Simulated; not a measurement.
# AlNH (quartet): SPW92, PBE, r2SCAN, PBE0, B3LYP, wB97M-V over vertical spin and charge gaps, 6-31G

How well do these functionals follow the top wave-function level for AlNH (quartet) over vertical spin and charge gaps?

Method: 6-31G, all electrons in the functionals; program: unnamed code, Gaussian basis.

To be run: SPW92, PBE, r2SCAN, PBE0, B3LYP, wB97M-V, at charge 0, quartet; charge 0, doublet; charge 0, sextet; charge 1, triplet; charge 1, quintet (not every functional at every point).

18 further runs of the same task are left out: 3 for a known fault of the program, 5 that didn't finish, 10 set aside as unsound or not needed.

**1. The system**

The geometry is a PBE0/def2-TZVP stationary point (not a proven minimum).

3 atoms, charge 0, spin multiplicity 4.

Atoms are counted from 1 here; the program's logs count them from 0.

Bond lengths: Al1–N2 1.919 Å, Al1–H3 1.612 Å. Angles: N2–Al1–H3 112.5°.

No dispersion term is added; wB97M-V holds VV10 nonlocal correlation. B3LYP takes the VWN-RPA correlation.

The geometry shown and the zero of energy belong to the point charge 0, quartet. The yardstick, FCI, and other wave-function levels (R restricted, U unrestricted, valence and pair active spaces) come from earlier runs.

**2. SPW92, charge 0, quartet**

The input, in.yaml:

```yaml
crystal:
  periodic: [false, false, false]
  atoms:
    - {symbol: Al, position_ang: [0.000000, -0.104664, 0.617425]}
    - {symbol: N, position_ang: [0.000000, 0.107524, -1.289743]}
    - {symbol: H, position_ang: [0.000000, 1.307572, 1.394905]}
basis:
  gaussian: {orbitals: 6-31G}
magnetization: {spin_polarized: true, initial_magnetization: 3}
hamiltonian: {xc: {name: SPW92}}
```

Launch:

```bash
dft run in.yaml --threads 1 --pin off --events-out ev --progress --plain --max-ram 2393MiB
```

The log of the run (excerpt; [...] marks lines left out):

```text
Functional definition: SPW92
  name "SPW92"
  cite "Dirac, Proc. Camb. Phil. Soc. 26, 376 (1930) doi:10.1017/S0305004100016108"
  cite "Slater, Phys. Rev. 81, 385 (1951) doi:10.1103/PhysRev.81.385"
  cite "Perdew & Wang, Phys. Rev. B 45, 13244 (1992) doi:10.1103/PhysRevB.45.13244"
[...]
302 factors; integrals over basis functions are off by at most 1.5e-4 eV
[...]
mean field -8055.54668558 eV, -296.0358804493 hartree, gradient 5.5e-5 eV, S^2 3.754753; 5 other end points of the search recorded, 0 dependent functions left out
reference -8055.54671769 eV, -296.0358816294 hartree; 12, 9 occupied and 12, 15 virtual orbitals, 302 factors
Total energy: -8055.54671769 eV, -296.0358816294 hartree
```

Wall time 0.54 s (1 thread of Arm Neoverse V2, shared host).

From the report: ⟨S²⟩ of the determinant 3.755 (pure quartet: 3.75).

**3. SPW92, charge 0, doublet**

in.yaml: that of step 2 with these lines changed.

```diff
@@ -8,3 +8,3 @@
   gaussian: {orbitals: 6-31G}
-magnetization: {spin_polarized: true, initial_magnetization: 3}
+magnetization: {spin_polarized: true, initial_magnetization: 1}
 hamiltonian: {xc: {name: SPW92}}
```

Same command.

The log of the run (excerpt; [...] marks lines left out):

```text
Functional definition: SPW92
  name "SPW92"
  cite "Dirac, Proc. Camb. Phil. Soc. 26, 376 (1930) doi:10.1017/S0305004100016108"
  cite "Slater, Phys. Rev. 81, 385 (1951) doi:10.1103/PhysRev.81.385"
  cite "Perdew & Wang, Phys. Rev. B 45, 13244 (1992) doi:10.1103/PhysRevB.45.13244"
[...]
302 factors; integrals over basis functions are off by at most 1.5e-4 eV
[...]
mean field -8056.03961833 eV, -296.0539953938 hartree, gradient 6.5e-6 eV, S^2 1.120918; 9 other end points of the search recorded, 0 dependent functions left out
reference -8056.03965096 eV, -296.0539965929 hartree; 11, 10 occupied and 13, 14 virtual orbitals, 302 factors
Total energy: -8056.03965096 eV, -296.0539965929 hartree
```

Run time: 2.1 s. Hardware: 1 thread of Arm Neoverse V2, shared host.

From the report: ⟨S²⟩ of the determinant 1.121 (pure doublet: 0.75).

From charge 0, quartet: -47.6 kJ/mol.

**4. SPW92, charge 1, triplet**

in.yaml: that of step 3 with these lines changed.

```diff
@@ -8,3 +8,4 @@
   gaussian: {orbitals: 6-31G}
-magnetization: {spin_polarized: true, initial_magnetization: 1}
+total_charge: 1
+magnetization: {spin_polarized: true, initial_magnetization: 2}
 hamiltonian: {xc: {name: SPW92}}
```

Same command.

The log of the run (excerpt; [...] marks lines left out):

```text
Functional definition: SPW92
  name "SPW92"
  cite "Dirac, Proc. Camb. Phil. Soc. 26, 376 (1930) doi:10.1017/S0305004100016108"
  cite "Slater, Phys. Rev. 81, 385 (1951) doi:10.1103/PhysRev.81.385"
  cite "Perdew & Wang, Phys. Rev. B 45, 13244 (1992) doi:10.1103/PhysRevB.45.13244"
[...]
302 factors; integrals over basis functions are off by at most 1.5e-4 eV
[...]
mean field -8047.53880811 eV, -295.7415963804 hartree, gradient 9.1e-6 eV, S^2 2.086626; 4 other end points of the search recorded, 0 dependent functions left out
reference -8047.53884283 eV, -295.7415976561 hartree; 11, 9 occupied and 13, 15 virtual orbitals, 302 factors
Total energy: -8047.53884283 eV, -295.7415976561 hartree
```

Run time: 0.66 s. Hardware: 1 thread of Arm Neoverse V2, shared host.

From the report: ⟨S²⟩ of the determinant 2.087 (pure triplet: 2.00).

From charge 0, quartet: +772.6 kJ/mol.

**5. PBE, charge 0, quartet**

in.yaml: that of step 4 with these lines changed.

```diff
@@ -8,4 +8,4 @@
   gaussian: {orbitals: 6-31G}
-total_charge: 1
-magnetization: {spin_polarized: true, initial_magnetization: 2}
-hamiltonian: {xc: {name: SPW92}}
+magnetization: {spin_polarized: true, initial_magnetization: 3}
+hamiltonian: {xc: {name: PBE}}
+output: {orbitals: {seedname: orbitals}}
```

Launched as before.

The log of the run (excerpt; [...] marks lines left out):

```text
Functional definition: PBE
  name "PBE"
  cite "Perdew, Burke & Ernzerhof, Phys. Rev. Lett. 77, 3865 (1996) doi:10.1103/PhysRevLett.77.3865"
  parent pbe
[...]
302 factors; integrals over basis functions are off by at most 1.5e-4 eV
[...]
mean field -8091.69332146 eV, -297.3642448170 hartree, gradient 3.1e-5 eV, S^2 3.753759; 4 other end points of the search recorded, 0 dependent functions left out
reference -8091.69335871 eV, -297.3642461858 hartree; 12, 9 occupied and 12, 15 virtual orbitals, 302 factors
Total energy: -8091.69335871 eV, -297.3642461858 hartree
```

Wall time 0.96 s (1 thread of Arm Neoverse V2, shared host).

From the report: ⟨S²⟩ of the determinant 3.754 (pure quartet: 3.75).

**6. PBE, charge 0, doublet**

in.yaml: that of step 5 with these lines changed.

```diff
@@ -8,3 +8,3 @@
   gaussian: {orbitals: 6-31G}
-magnetization: {spin_polarized: true, initial_magnetization: 3}
+magnetization: {spin_polarized: true, initial_magnetization: 1}
 hamiltonian: {xc: {name: PBE}}
```

Launched as before.

The log of the run (excerpt; [...] marks lines left out):

```text
Functional definition: PBE
  name "PBE"
  cite "Perdew, Burke & Ernzerhof, Phys. Rev. Lett. 77, 3865 (1996) doi:10.1103/PhysRevLett.77.3865"
  parent pbe
[...]
302 factors; integrals over basis functions are off by at most 1.5e-4 eV
[...]
mean field -8092.10484126 eV, -297.3793678906 hartree, gradient 3.7e-6 eV, S^2 1.274688; 8 other end points of the search recorded, 0 dependent functions left out
reference -8092.10487713 eV, -297.3793692089 hartree; 11, 10 occupied and 13, 14 virtual orbitals, 302 factors
Total energy: -8092.10487713 eV, -297.3793692089 hartree
```

It took 3.7 s on 1 thread of Arm Neoverse V2, shared host.

From the report: ⟨S²⟩ of the determinant 1.275 (pure doublet: 0.75). The determinant is far from a pure spin state, so its energy mixes those of several spin states (harmless only where they are near-degenerate, as at dissociation).

From charge 0, quartet: -39.7 kJ/mol.

**7. PBE, charge 0, sextet**

in.yaml: that of step 6 with these lines changed.

```diff
@@ -8,3 +8,3 @@
   gaussian: {orbitals: 6-31G}
-magnetization: {spin_polarized: true, initial_magnetization: 1}
+magnetization: {spin_polarized: true, initial_magnetization: 5}
 hamiltonian: {xc: {name: PBE}}
```

The command is unchanged.

The log of the run (excerpt; [...] marks lines left out):

```text
Functional definition: PBE
  name "PBE"
  cite "Perdew, Burke & Ernzerhof, Phys. Rev. Lett. 77, 3865 (1996) doi:10.1103/PhysRevLett.77.3865"
  parent pbe
[...]
302 factors; integrals over basis functions are off by at most 1.5e-4 eV
[...]
mean field -8087.80367137 eV, -297.2213028127 hartree, gradient 2.8e-5 eV, S^2 8.754445; 1 other end points of the search recorded, 0 dependent functions left out
reference -8087.80371240 eV, -297.2213043204 hartree; 13, 8 occupied and 11, 16 virtual orbitals, 302 factors
Total energy: -8087.80371240 eV, -297.2213043204 hartree
```

It took 0.72 s on 1 thread of Arm Neoverse V2, shared host.

From the report: ⟨S²⟩ of the determinant 8.754 (pure sextet: 8.75).

From charge 0, quartet: +375.3 kJ/mol.

**8. PBE, charge 1, triplet**

in.yaml: that of step 7 with these lines changed.

```diff
@@ -8,3 +8,4 @@
   gaussian: {orbitals: 6-31G}
-magnetization: {spin_polarized: true, initial_magnetization: 5}
+total_charge: 1
+magnetization: {spin_polarized: true, initial_magnetization: 2}
 hamiltonian: {xc: {name: PBE}}
```

Launched as before.

The log of the run (excerpt; [...] marks lines left out):

```text
Functional definition: PBE
  name "PBE"
  cite "Perdew, Burke & Ernzerhof, Phys. Rev. Lett. 77, 3865 (1996) doi:10.1103/PhysRevLett.77.3865"
  parent pbe
[...]
302 factors; integrals over basis functions are off by at most 1.5e-4 eV
[...]
mean field -8083.67989572 eV, -297.0697568528 hartree, gradient 7.5e-6 eV, S^2 2.069451; 5 other end points of the search recorded, 0 dependent functions left out
reference -8083.67993350 eV, -297.0697582412 hartree; 11, 9 occupied and 13, 15 virtual orbitals, 302 factors
Total energy: -8083.67993350 eV, -297.0697582412 hartree
```

It took 1.1 s on 1 thread of Arm Neoverse V2, shared host.

From the report: ⟨S²⟩ of the determinant 2.069 (pure triplet: 2.00).

From charge 0, quartet: +773.2 kJ/mol.

**9. PBE, charge 1, quintet**

in.yaml: that of step 8 with these lines changed.

```diff
@@ -9,3 +9,3 @@
 total_charge: 1
-magnetization: {spin_polarized: true, initial_magnetization: 2}
+magnetization: {spin_polarized: true, initial_magnetization: 4}
 hamiltonian: {xc: {name: PBE}}
```

Same command.

The log of the run (excerpt; [...] marks lines left out):

```text
Functional definition: PBE
  name "PBE"
  cite "Perdew, Burke & Ernzerhof, Phys. Rev. Lett. 77, 3865 (1996) doi:10.1103/PhysRevLett.77.3865"
  parent pbe
[...]
302 factors; integrals over basis functions are off by at most 1.5e-4 eV
[...]
mean field -8081.76559285 eV, -296.9994075197 hartree, gradient 6.8e-6 eV, S^2 6.008154; 0 other end points of the search recorded, 0 dependent functions left out
reference -8081.76563068 eV, -296.9994089099 hartree; 12, 8 occupied and 12, 16 virtual orbitals, 302 factors
Total energy: -8081.76563068 eV, -296.9994089099 hartree
```

Run time: 0.48 s. Hardware: 1 thread of Arm Neoverse V2, shared host.

From the report: ⟨S²⟩ of the determinant 6.008 (pure quintet: 6.00).

From charge 0, quartet: +957.9 kJ/mol.

**10. r2SCAN, charge 0, quartet**

The input, in.yaml:

```yaml
crystal:
  periodic: [false, false, false]
  atoms:
    - {symbol: Al, position_ang: [0.000000, -0.104664, 0.617425]}
    - {symbol: N, position_ang: [0.000000, 0.107524, -1.289743]}
    - {symbol: H, position_ang: [0.000000, 1.307572, 1.394905]}
basis:
  gaussian: {orbitals: 6-31G}
magnetization: {spin_polarized: true, initial_magnetization: 3}
hamiltonian: {xc: {name: r2SCAN}}
output: {forces: true}
```

The command is unchanged.

The log of the run:

```text
Functional definition: r2SCAN
  name "r2SCAN"
  cite "Furness, Kaplan, Ning, Perdew & Sun, J. Phys. Chem. Lett. 11, 8208 (2020) doi:10.1021/acs.jpclett.0c02405"
  cite "Furness, Kaplan, Ning, Perdew & Sun, J. Phys. Chem. Lett. 11, 9248 (2020) doi:10.1021/acs.jpclett.0c03077"
  parent r2scan
  parameter k0 = 0.174
  parameter k1 = 0.065
  parameter a1 = 4.9479
  exchange = r2scan_x(k0 = k0, k1 = k1, a1 = a1)
  correlation = r2scan_c
302 factors; integrals over basis functions are off by at most 1.5e-4 eV
mean field evaluation 1: about -8094.0030 eV, gradient 1.7e1 eV
mean field evaluation 2: about -8083.3419 eV, gradient 4.2e1 eV
mean field evaluation 4: about -8095.7406 eV, gradient 1.5e0 eV
mean field evaluation 8: about -8095.7592 eV, gradient 1.6e-2 eV
mean field evaluation 16: about -8095.7592 eV, gradient 9.2e-6 eV
mean field -8095.75917031 eV, -297.5136620064 hartree, gradient 9.2e-6 eV, S^2 3.759258; 1 other end points of the search recorded, 0 dependent functions left out
the calculation of the forces begins
reference -8095.75918498 eV, -297.5136625453 hartree; 12, 9 occupied and 12, 15 virtual orbitals, 302 factors
Total energy: -8095.75918498 eV, -297.5136625453 hartree
Atom 0 at     0.000000    -0.104664     0.617425 Å, force    -0.000000    -0.588106     1.288378 eV/Å
Atom 1 at     0.000000     0.107524    -1.289743 Å, force     0.000000     0.228422    -1.386195 eV/Å
Atom 2 at     0.000000     1.307572     1.394905 Å, force     0.000000     0.359684     0.097817 eV/Å
Dipole moment:     0.000000    -0.169629     0.318081 e Å
```

Run time: 1.5 s. Hardware: 1 thread of Arm Neoverse V2, shared host.

From the report: ⟨S²⟩ of the determinant 3.759 (pure quartet: 3.75).

**11. r2SCAN, charge 0, doublet**

in.yaml: that of step 10 with these lines changed.

```diff
@@ -8,4 +8,3 @@
   gaussian: {orbitals: 6-31G}
-magnetization: {spin_polarized: true, initial_magnetization: 3}
+magnetization: {spin_polarized: true, initial_magnetization: 1}
 hamiltonian: {xc: {name: r2SCAN}}
-output: {forces: true}
```

Same command.

The log of the run (excerpt; [...] marks lines left out):

```text
Functional definition: r2SCAN
  name "r2SCAN"
  cite "Furness, Kaplan, Ning, Perdew & Sun, J. Phys. Chem. Lett. 11, 8208 (2020) doi:10.1021/acs.jpclett.0c02405"
  cite "Furness, Kaplan, Ning, Perdew & Sun, J. Phys. Chem. Lett. 11, 9248 (2020) doi:10.1021/acs.jpclett.0c03077"
  parent r2scan
[...]
302 factors; integrals over basis functions are off by at most 1.5e-4 eV
[...]
mean field -8096.04015005 eV, -297.5239878211 hartree, gradient 2.5e-6 eV, S^2 1.453950; 10 other end points of the search recorded, 0 dependent functions left out
reference -8096.04016526 eV, -297.5239883802 hartree; 11, 10 occupied and 13, 14 virtual orbitals, 302 factors
Total energy: -8096.04016526 eV, -297.5239883802 hartree
```

It took 8 s on 1 thread of Arm Neoverse V2, shared host.

From the report: ⟨S²⟩ of the determinant 1.454 (pure doublet: 0.75). The determinant is far from a pure spin state, so its energy mixes those of several spin states (harmless only where they are near-degenerate, as at dissociation).

From charge 0, quartet: -27.1 kJ/mol.

**12. r2SCAN, charge 0, sextet**

in.yaml: that of step 11 with these lines changed.

```diff
@@ -8,3 +8,4 @@
   gaussian: {orbitals: 6-31G}
-magnetization: {spin_polarized: true, initial_magnetization: 1}
+magnetization: {spin_polarized: true, initial_magnetization: 5}
 hamiltonian: {xc: {name: r2SCAN}}
+output: {forces: true}
```

Launched as before.

The log of the run:

```text
Functional definition: r2SCAN
  name "r2SCAN"
  cite "Furness, Kaplan, Ning, Perdew & Sun, J. Phys. Chem. Lett. 11, 8208 (2020) doi:10.1021/acs.jpclett.0c02405"
  cite "Furness, Kaplan, Ning, Perdew & Sun, J. Phys. Chem. Lett. 11, 9248 (2020) doi:10.1021/acs.jpclett.0c03077"
  parent r2scan
  parameter k0 = 0.174
  parameter k1 = 0.065
  parameter a1 = 4.9479
  exchange = r2scan_x(k0 = k0, k1 = k1, a1 = a1)
  correlation = r2scan_c
302 factors; integrals over basis functions are off by at most 1.5e-4 eV
mean field evaluation 1: about -8091.8099 eV, gradient 4.8e0 eV
mean field evaluation 2: about -8091.3527 eV, gradient 7.9e0 eV
mean field evaluation 4: about -8092.1092 eV, gradient 2.4e-1 eV
mean field evaluation 8: about -8092.1049 eV, gradient 1.8e-2 eV
mean field evaluation 16: about -8092.1049 eV, gradient 1.7e-5 eV
mean field -8092.10490365 eV, -297.3793701836 hartree, gradient 1.7e-5 eV, S^2 8.759847; 0 other end points of the search recorded, 0 dependent functions left out
the calculation of the forces begins
reference -8092.10491885 eV, -297.3793707421 hartree; 13, 8 occupied and 11, 16 virtual orbitals, 302 factors
Total energy: -8092.10491885 eV, -297.3793707421 hartree
Atom 0 at     0.000000    -0.104664     0.617425 Å, force    -0.000000    -1.802675     3.936716 eV/Å
Atom 1 at     0.000000     0.107524    -1.289743 Å, force     0.000000     0.892683    -3.803662 eV/Å
Atom 2 at     0.000000     1.307572     1.394905 Å, force     0.000000     0.909992    -0.133054 eV/Å
Dipole moment:     0.000000     0.111483    -0.390571 e Å
```

It took 1.4 s on 1 thread of Arm Neoverse V2, shared host.

From the report: ⟨S²⟩ of the determinant 8.760 (pure sextet: 8.75).

From charge 0, quartet: +352.6 kJ/mol.

[end of part 1 of 3]
